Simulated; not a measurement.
# PHO2 (singlet): one geometry, many settings

Aim: run PHO2 (singlet) at one geometry under a spread of methods and options, and see what each costs and gives.

Method: the settings change from run to run; program: unnamed code, Gaussian basis.

9 further runs of the same task are left out: 4 that didn't finish, 5 set aside as unsound or not needed.

### Step 1. The geometry

The geometry is a PBE0/def2-TZVP stationary point (not a proven minimum).

4 atoms, charge 0, spin multiplicity 1.

Atoms are counted from 1 here; the program's logs count them from 0.

Bond lengths: P1–O2 1.451 Å, P1–O3 1.451 Å, P1–H4 1.406 Å. Angles: O2–P1–O3 134.8°, O2–P1–H4 112.6°, O3–P1–H4 112.6°.

Coordinates:

```xyz
4
HO2P
P     0.00000   -0.25691    0.00000
O     0.00000    0.30105   -1.33955
O     0.00000    0.30105    1.33955
H     0.00000   -1.66267    0.00000
```

### Step 2. CCSDT on RHF/STO-3G

File in.yaml:

```yaml
crystal:
  periodic: [false, false, false]
  atoms:
    - {symbol: P, position_ang: [0.000000, -0.256906, 0.000000]}
    - {symbol: O, position_ang: [0.000000, 0.301050, -1.339554]}
    - {symbol: O, position_ang: [0.000000, 0.301050, 1.339554]}
    - {symbol: H, position_ang: [0.000000, -1.662674, 0.000000]}
basis:
  gaussian: {orbitals: STO-3G}
magnetization: {spin_polarized: false}
correlation: {method: ccsdt, electrons: all}
```

Run with:

```sh
> dft run in.yaml --threads 1 --pin off --events-out ev --progress --plain --max-ram 2393MiB
```

Output (excerpt; [...] marks lines left out):

```text
Functional definition: HF
  name "HF"
  cite "Fock, Z. Phys. 61, 126 (1930) doi:10.1007/BF01340294"
  parent pbe
[...]
357 factors; integrals over basis functions are off by at most 3.1e-8 eV
[...]
mean field -13196.81128439 eV, -484.9738695814 hartree, gradient 2.8e-6 eV, S^2 0.000000; 0 other end points of the search recorded, 0 dependent functions left out; unrestricted orbitals would lower it
reference -13196.81128439 eV, -484.9738695814 hartree; 16, 16 occupied and 4, 4 virtual orbitals, 357 factors
second order -4.99780325 eV of doubles, -0.00000000 eV of singles
cycle   1  -4.51633751 eV  change    3.6e-1 eV  update   1.8e-1
[...]
cycle  15  -5.67358165 eV  change    3.9e-7 eV  update   1.2e-6
WARN: these amplitudes may be one of several solutions (largest doubles amplitude 0.24, level shift 0.51 eV)
Total energy: -13202.48486604 eV, -485.1823698613 hartree
```

It took 4.8 s on 1 thread of AMD EPYC, shared host.

From the report: correlation -5.6736 eV; T1 0.021; largest double amplitude 0.24. The report flags that the cluster equations may have other roots.

### Step 3. BCCD on UHF/cc-pVDZ

in.yaml, as its differences from that of step 2:

```diff
@@ -8,4 +8,5 @@
 basis:
-  gaussian: {orbitals: STO-3G}
-magnetization: {spin_polarized: false}
-correlation: {method: ccsdt, electrons: all}
+  gaussian: {orbitals: cc-pVDZ}
+magnetization: {spin_polarized: true, initial_magnetization: 0}
+correlation: {method: bccd, electrons: outside_noble_gas}
+scf: {lower_state_search: off}
```

Launched as before.

Output (excerpt; [...] marks lines left out):

```text
Functional definition: HF
  name "HF"
  cite "Fock, Z. Phys. 61, 126 (1930) doi:10.1007/BF01340294"
  parent pbe
[...]
490 factors; integrals over basis functions are off by at most 1.2e-3 eV
[...]
mean field -13361.67358699 eV, -491.0324474541 hartree, gradient 3.8e-6 eV, S^2 0.000000; 0 other end points of the search recorded, 0 dependent functions left out
7 core orbitals not correlated: weight in the atoms' cores, before any rotation towards them, 1.000 or more for the frozen orbitals, at most 0.000 for the correlated occupied ones
reference -13361.67358699 eV, -491.0324474541 hartree; 9, 9 occupied and 35, 35 virtual orbitals, 490 factors
second order -13.42702406 eV of doubles, -0.00000000 eV of singles
cycle   1  -12.96299410 eV  change    4.6e-1 eV  update   1.3e-1
[...]
cycle  10  -13.49908282 eV  change   -9.5e-6 eV  update   1.2e-5
Total energy: -13375.17266981 eV, -491.5285295978 hartree
Checks for a lower state left out: stability, starts, cluster_reference, orbital_swaps, neighbouring_geometries, increment
```

It took 4.2 s on 1 thread of AMD EPYC, shared host.

From the report: ⟨S²⟩ of the determinant 0.000 (pure singlet: 0.00); correlation -13.4991 eV; largest double amplitude 0.08.

### Step 4. MP2 on UHF/cc-pVDZ

in.yaml, as its differences from that of step 3:

```diff
@@ -10,3 +10,3 @@
 magnetization: {spin_polarized: true, initial_magnetization: 0}
-correlation: {method: bccd, electrons: outside_noble_gas}
-scf: {lower_state_search: off}
+correlation: {method: mp2, electrons: outside_noble_gas}
+output: {forces: true}
```

Launched as before.

Output (excerpt; [...] marks lines left out):

```text
Functional definition: HF
  name "HF"
  cite "Fock, Z. Phys. 61, 126 (1930) doi:10.1007/BF01340294"
  parent pbe
[...]
490 factors; integrals over basis functions are off by at most 1.2e-3 eV
[...]
mean field -13361.67358699 eV, -491.0324474541 hartree, gradient 3.8e-6 eV, S^2 0.000000; 0 other end points of the search recorded, 0 dependent functions left out
7 core orbitals not correlated: weight in the atoms' cores, before any rotation towards them, 1.000 or more for the frozen orbitals, at most 0.000 for the correlated occupied ones
reference -13361.67358699 eV, -491.0324474541 hartree; 9, 9 occupied and 35, 35 virtual orbitals, 490 factors
second order -13.42702406 eV of doubles, -0.00000000 eV of singles
[...]
Total energy: -13375.10061104 eV, -491.5258814871 hartree
Atom 0 at     0.000000    -0.256906     0.000000 Å, force     0.000000    -2.075046    -0.000000 eV/Å
Atom 1 at     0.000000     0.301050    -1.339554 Å, force    -0.000000     1.119492    -2.833539 eV/Å
Atom 2 at     0.000000     0.301050     1.339554 Å, force    -0.000000     1.119492     2.833539 eV/Å
Atom 3 at     0.000000    -1.662674     0.000000 Å, force     0.000000    -0.163937     0.000000 eV/Å
Dipole moment:    -0.000000    -0.486563    -0.000000 e Å
```

Wall time 3 s (1 thread of AMD EPYC, shared host).

From the report: ⟨S²⟩ of the determinant 0.000 (pure singlet: 0.00).

### Step 5. CCSD on UHF/6-31G

in.yaml, as its differences from that of step 4:

```diff
@@ -8,5 +8,6 @@
 basis:
-  gaussian: {orbitals: cc-pVDZ}
+  gaussian: {orbitals: 6-31G}
 magnetization: {spin_polarized: true, initial_magnetization: 0}
-correlation: {method: mp2, electrons: outside_noble_gas}
+correlation: {method: ccsd, electrons: outside_noble_gas}
+scf: {lower_state_search: full}
 output: {forces: true}
```

The command is unchanged.

Output (excerpt; [...] marks lines left out):

```text
Functional definition: HF
  name "HF"
  cite "Fock, Z. Phys. 61, 126 (1930) doi:10.1007/BF01340294"
  parent pbe
[...]
322 factors; integrals over basis functions are off by at most 2.4e-4 eV
[...]
mean field -13354.71084019 eV, -490.7765712287 hartree, gradient 2.4e-6 eV, S^2 0.000000; 2 other end points of the search recorded, 0 dependent functions left out
7 core orbitals not correlated: weight in the atoms' cores, before any rotation towards them, 1.000 or more for the frozen orbitals, at most 0.000 for the correlated occupied ones
reference -13354.71084019 eV, -490.7765712287 hartree; 9, 9 occupied and 17, 17 virtual orbitals, 322 factors
second order -9.48707026 eV of doubles, -0.00000000 eV of singles
cycle   1  -8.53135359 eV  change    9.6e-1 eV  update   1.5e-1
[...]
cycle  14  -9.17521867 eV  change   -5.3e-7 eV  update   1.4e-7
WARN: the results are in doubt because among natural orbitals full CI differs from the method by -0.105 eV
[...]
Total energy: -13363.88605885 eV, -491.1137542955 hartree
Atom 0 at     0.000000    -0.256906     0.000000 Å, force     0.000000    -5.819650    -0.000000 eV/Å
Atom 1 at     0.000000     0.301050    -1.339554 Å, force    -0.000000     3.309068    -7.747365 eV/Å
Atom 2 at     0.000000     0.301050     1.339554 Å, force    -0.000000     3.309068     7.747365 eV/Å
Atom 3 at     0.000000    -1.662674     0.000000 Å, force    -0.000000    -0.798486    -0.000000 eV/Å
Dipole moment:     0.000000    -0.655445     0.000000 e Å
In doubt: among natural orbitals full CI differs from the method by -0.105 eV
```

It took 5.5 s on 1 thread of AMD EPYC, shared host.

From the report: ⟨S²⟩ of the determinant 0.000 (pure singlet: 0.00); correlation -9.1752 eV; T1 0.024; largest double amplitude 0.10. The program marks this result as in doubt; its last lines say why.

### Step 6. CCSDT(Q)/B on UHF/STO-3G

in.yaml, as its differences from that of step 5:

```diff
@@ -8,6 +8,5 @@
 basis:
-  gaussian: {orbitals: 6-31G}
+  gaussian: {orbitals: STO-3G, point_charges: [{charge: 1.00, position_ang: [4.819, 0.561, -0.687]}]}
 magnetization: {spin_polarized: true, initial_magnetization: 0}
-correlation: {method: ccsd, electrons: outside_noble_gas}
-scf: {lower_state_search: full}
+correlation: {method: ccsdt_q_b, electrons: valence, diis_vectors: 2}
 output: {forces: true}
```

Same command.

Output (excerpt; [...] marks lines left out):

```text
Functional definition: HF
  name "HF"
  cite "Fock, Z. Phys. 61, 126 (1930) doi:10.1007/BF01340294"
  parent pbe
[...]
357 factors; integrals over basis functions are off by at most 3.7e-8 eV
[...]
mean field -13197.52019240 eV, -484.9999214701 hartree, gradient 7.8e-7 eV, S^2 0.725154; 8 other end points of the search recorded, 0 dependent functions left out
determinant -13197.52019240 eV, -484.9999214701 hartree, with singles and doubles -13201.77227786 eV, -485.1561827287 hartree
determinant -13194.76641496 eV, -484.8987220157 hartree, with singles and doubles -13197.71637586 eV, -485.0071310794 hartree
determinant -13194.73092722 eV, -484.8974178653 hartree, with singles and doubles -13197.67921341 eV, -485.0057653846 hartree
determinant -13196.71081274 eV, -484.9701773163 hartree, with singles and doubles -13201.78440279 eV, -485.1566283115 hartree
[...]
7 core orbitals not correlated: weight in the atoms' cores, before any rotation towards them, 1.000 or more for the frozen orbitals, at most 0.000 for the correlated occupied ones
reference -13197.52019240 eV, -484.9999214701 hartree; 9, 9 occupied and 4, 4 virtual orbitals, 357 factors
second order -2.76436981 eV of doubles, -0.00000000 eV of singles
cycle   1  -3.18147546 eV  change   -4.2e-1 eV  update   1.2e-1
[...]
cycle  47  -4.86138026 eV  change   -2.5e-7 eV  update   1.3e-7
perturbative correction -0.01486040 eV, -0.0005461095 hartree
[...]
Total energy: -13202.39643305 eV, -485.1791200088 hartree
Atom 0 at     0.000000    -0.256906     0.000000 Å, force    -0.246988    -5.992184     0.057070 eV/Å
Atom 1 at     0.000000     0.301050    -1.339554 Å, force     0.143514     3.439824    -7.814740 eV/Å
Atom 2 at     0.000000     0.301050     1.339554 Å, force     0.089166     3.446134     7.787332 eV/Å
Atom 3 at     0.000000    -1.662674     0.000000 Å, force    -0.025571    -0.934943    -0.008870 eV/Å
Dipole moment:    -0.030849    -0.306602     0.015311 e Å
```

Wall time 90 s (1 thread of AMD EPYC, shared host); peak memory 0.85 GiB.

From the report: ⟨S²⟩ of the determinant 0.725 (pure singlet: 0.00); correlation -4.8762 eV; T1 0.097; largest double amplitude 0.21. The determinant is far from a pure spin state, so its energy mixes those of several spin states (harmless only where they are near-degenerate, as at dissociation).

### Step 7. The runs in one table

Where basis and cores are those of an earlier RCCSDT(Q)/cc-pVDZ run (-13375.7773 eV), and the state is the same kind, the miss against it is given. † marks a result that the program doubts.

| level | correlated | functions | energy (eV) | from RCCSDT(Q) (meV) | time |
| --- | --- | --- | --- | --- | --- |
| CCSDT on RHF/STO-3G † | all | 20 | -13202.4849 |  | 4.8 s |
| BCCD on UHF/cc-pVDZ | outside noble gas | 51 | -13375.1727 | 604.6 | 4.2 s |
| MP2 on UHF/cc-pVDZ | outside noble gas | 51 | -13375.1006 | 676.7 | 3 s |
| CCSD on UHF/6-31G † | outside noble gas | 33 | -13363.8861 |  | 5.5 s |
| CCSDT(Q)/B on UHF/STO-3G (beside a point charge) | valence | 20 | -13202.3964 |  | 90 s |

### Step 8. What came out

| quantity | value |
| --- | --- |
| runs | 5 |
| quickest | MP2 on UHF/cc-pVDZ, 3 s |
| slowest | CCSDT(Q)/B on UHF/STO-3G (beside a point charge), 90 s |

Total energies in different bases, with other cores or another treatment of relativity can't be set against each other. CCSDT(Q)/B on UHF/STO-3G (beside a point charge) took 30 times as long as MP2 on UHF/cc-pVDZ; the jobs differ in more than the method. Among the correlated runs with a miss given, it spans +605 to +677 meV.
